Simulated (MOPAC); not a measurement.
Job for MOPAC: PM3 on CHN (SMILES C#N).

```
PM3 1SCF PRECISE CHARGE=0 THREADS=1
CHN

C     -0.14639262 1     0.29571327 1     3.63620082 1
N      0.16735983 1     0.56688222 1     4.70576770 1
H     -0.43601679 1     0.04031337 1     2.62884952 1
```

The log:

```
*******************************************************************************
 **                                                                           **
 **                              MOPAC v23.2.5                                **
 **                                                                           **
 *******************************************************************************
 ** MOPAC's Digital Object Identifier: https://doi.org/10.5281/zenodo.6511958 **
 **                                                                           **
 ** Please cite the open-source release paper for use of this MOPAC version:  **
 ** J. E. Moussa and J. J. P. Stewart (2026)                                  **
 ** MOPAC: An open-source semiempirical molecular orbital program             **
 ** J. Open Source Softw., 11(119), 8025, https://doi.org/10.21105/joss.08025 **
 *******************************************************************************

                              PM3 CALCULATION RESULTS

 *******************************************************************************
 *  PM3        - The PM3 Hamiltonian to be used
 *
 *
 *
 *                 CHARGE ON SYSTEM = 0
 *
 *
 *
 *  PRECISE    - TIGHTER CRITERIA TO BE USED
 *  1SCF       - DO 1 SCF AND THEN STOP
 *  THREADS=1  - MULTI-THREADING NOT USED
 *  T=         - A TIME OF 172800.0 SECONDS REQUESTED
 *  DUMP=N     - RESTART FILE WRITTEN EVERY 7200.0 SECONDS REQUESTED
 *******************************************************************************
PM3 1SCF PRECISE CHARGE=0 THREADS=1
 CHN

   ATOM   CHEMICAL          X               Y               Z
  NUMBER   SYMBOL      (ANGSTROMS)     (ANGSTROMS)     (ANGSTROMS)

     1       C         -0.14639262  *   0.29571327  *   3.63620082  *
     2       N          0.16735983  *   0.56688222  *   4.70576770  *
     3       H         -0.43601679  *   0.04031337  *   2.62884952  *



          CARTESIAN COORDINATES

    NO.       ATOM           X           Y           Z

     1         C         -0.1464      0.2957      3.6362
     2         N          0.1674      0.5669      4.7058
     3         H         -0.4360      0.0403      2.6288

  H: (PM3): J. J. P. STEWART, J. COMP. CHEM. 10, 209 (1989).
  C: (PM3): J. J. P. STEWART, J. COMP. CHEM. 10, 209 (1989).
  N: (PM3): J. J. P. STEWART, J. COMP. CHEM. 10, 209 (1989).

           Empirical Formula: C H N  =     3 atoms



      MOLECULAR POINT GROUP   :   C*v


      RHF CALCULATION, NO. OF DOUBLY OCCUPIED LEVELS = 5


 -------------------------------------------------------------------------------
 PM3 1SCF PRECISE CHARGE=0 THREADS=1
 CHN



     1SCF WAS SPECIFIED, SO BFGS WAS NOT USED
     SCF FIELD WAS ACHIEVED


                              PM3 CALCULATION
                                                       MOPAC v23.2.5 Linux




          FINAL HEAT OF FORMATION =         33.07973 KCAL/MOL =     138.40557 KJ/MOL


          COSMO AREA              =         61.15 SQUARE ANGSTROMS
          COSMO VOLUME            =         43.61 CUBIC ANGSTROMS

          IONIZATION POTENTIAL    =         12.588310 EV
          HOMO LUMO ENERGIES (EV) =        -12.588  1.531
          NO. OF FILLED LEVELS    =          5
          MOLECULAR WEIGHT        =         27.0256         POINT GROUP:  C*v

          MOLECULAR DIMENSIONS (Angstroms)

            Atom       Atom       Distance
            H     3    N     2     2.22597
            C     1    N     2     0.00291
            C     1    N     2     0.00000


          SCF CALCULATIONS        =          1





   ATOM   CHEMICAL          X               Y               Z
  NUMBER   SYMBOL      (ANGSTROMS)     (ANGSTROMS)     (ANGSTROMS)

     1       C         -0.14639262  *   0.29571327  *   3.63620082  *
     2       N          0.16735983  *   0.56688222  *   4.70576770  *
     3       H         -0.43601679  *   0.04031337  *   2.62884952  *

                             CARTESIAN COORDINATES

   1    C       -0.146392620     0.295713270     3.636200820
   2    N        0.167359830     0.566882220     4.705767700
   3    H       -0.436016790     0.040313370     2.628849520


           Empirical Formula: C H N  =     3 atoms



      MOLECULAR POINT GROUP   :   C*v


                  EIGENVALUES
 -31.37911 -19.76662 -13.36813 -13.36812 -12.58831   1.53122   1.53142   2.07183
   6.50368


              NET ATOMIC CHARGES AND DIPOLE CONTRIBUTIONS

  ATOM NO.   TYPE          CHARGE      No. of ELECS.   s-Pop       p-Pop
    1          C          -0.162529        4.1625     1.28097     2.88155
    2          N          -0.065624        5.0656     1.74290     3.32273
    3          H           0.228153        0.7718     0.77185
 DIPOLE           X         Y         Z       TOTAL
 POINT-CHG.    -0.416    -0.365    -1.441     1.544
 HYBRID        -0.315    -0.273    -1.078     1.156
 SUM           -0.731    -0.639    -2.519     2.700


          ATOMIC ORBITAL ELECTRON POPULATIONS

     Atom    s        px        py        pz
    1  C   1.28097   0.95368   0.95323   0.97465
    2  N   1.74290   1.06120   1.05821   1.20331
    3  H   0.77185

 **********************
 *                    *
 * JOB ENDED NORMALLY *
 *                    *
 **********************




 == MOPAC DONE ==
```

The run finished.

Cost: very roughly 0.03 core-seconds.
